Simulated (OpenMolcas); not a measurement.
# PBE/aug-cc-pVDZ run of SiH3Cl (chlorosilane)

Wanted: energy and forces of SiH3Cl (chlorosilane). 

The calculation is run with OpenMolcas 26.06.

## Step 1: The molecule

SiH3Cl: 5 atoms, total charge 0, spin state singlet. SMILES: `[SiH3]Cl`. Geometry: relaxed at PBE0-D4/def2-TZVP.

Bond lengths: Si1–Cl2 2.054 Å, Si1–H3 1.481 Å, Si1–H4 1.481 Å, Si1–H5 1.481 Å. Angles: Cl2–Si1–H3 108.5°, Cl2–Si1–H4 108.5°, Cl2–Si1–H5 108.5°, H3–Si1–H4 110.4°, H3–Si1–H5 110.4°, H4–Si1–H5 110.4°.

## Step 2: Energy and forces at PBE/aug-cc-pVDZ

Input file struct.xyz:

```xyz
5

Si    -0.112000     0.018600    -0.030900
Cl     1.838300    -0.513500     0.329900
H     -0.950900    -0.488300     1.079100
H     -0.534700    -0.585700    -1.314900
H     -0.190800     1.495400    -0.104700
```

Input file mol.input:

```
* ClH3Si Kohn-Sham DFT

&GATEWAY
  BasLib
  $CurrDir
  Coord
  struct.xyz
  Basis
  aug-cc-pVDZ
  Group
  NoSym

&SEWARD
  GridInput
  Grid=UltraFine
  End of Grid

&SCF
  KSDFT
  PBE
  Thresholds
  1e-10 1e-07 1e-07 1e-05
  PrOrbitals
  1 2

&ALASKA
```

The basis set aug-cc-pVDZ is read from a file made from the Basis Set Exchange's data (not shown).

Launch:

```console
$ export MOLCAS_MEM=1860
$ pymolcas mol.input > mol.log
```

What values should one expect? Wanted: total energy; dipole moment; HOMO energy; LUMO energy; HOMO–LUMO gap; largest force on an atom.

Answer, from the run:

Level: PBE/aug-cc-pVDZ.

| quantity | value |
| --- | --- |
| total energy | -751.18287 Eh |
| dipole moment | 1.30 D |
| HOMO energy | -7.66 eV |
| LUMO energy | -1.19 eV |
| HOMO–LUMO gap | 6.48 eV |
| largest force on an atom | 0.927 eV/Å |

**Reading.** Mulliken charges run from -0.50 on Si1 to +0.27 on H4; in a basis this large or diffuse they mean little. The largest force is 0.93 eV/Å: the shape isn't a stationary point for this species at this level. The measured dipole moment is 1.31 D (NIST CCCBDB); the computed value is within 0.01 D.

**Sources of the measured values.**

From NIST CCCBDB, for the gas: dipole moment 1.31 D.

The OpenMolcas run behind this (5 atoms in its input) took 21 s (wall time) on one thread of Arm Neoverse V2. The host was shared with other jobs.
